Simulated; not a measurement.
In plane-wave PAW PBE, YN in the rock salt structure (Fm-3m) relaxes to a = 4.906 Å. Y has 6 nearest neighbours from 2.45 Å (octahedral); N has 6 nearest neighbours from 2.45 Å (octahedral). Against the elements it lies at -1.69 eV/atom, with no fitted shifts.

It is gapped at this level: 0.21 eV (indirect). The valence maximum lies at Γ and the conduction minimum at X (3 equivalent valleys). Gap from PBE with spin–orbit coupling: 0.19 eV. Electrons at the band edge weigh 0.11, 0.11, 1.3 mₑ (principal values).

The bulk modulus is 159 GPa.

Measured, for comparison: a (Å) 4.877 [temperature not stated; as given in G. Soto, M.G. Moreno-Armenta, A. Reyes-Serrato, Computational Materials Science (2007), arXiv:cond-mat/0703568] against 4.906; ΔH_f (eV/atom) -1.55 [room temperature; 298 K; as given in Rico Friedrich, Stefano Curtarolo, The Journal of Chemical Physics (2024), arXiv:2310.18187] against -1.69. The calculation is for a static lattice.

Symmetry was held in the PBE relaxation. The run is not spin-polarised. The references are the lowest solids computed at this level, not always the standard phases (solids in place of the gases). Spin–orbit coupling is left out wherever it is not named.

Potentials: the earlier of the program's two PAW sets.
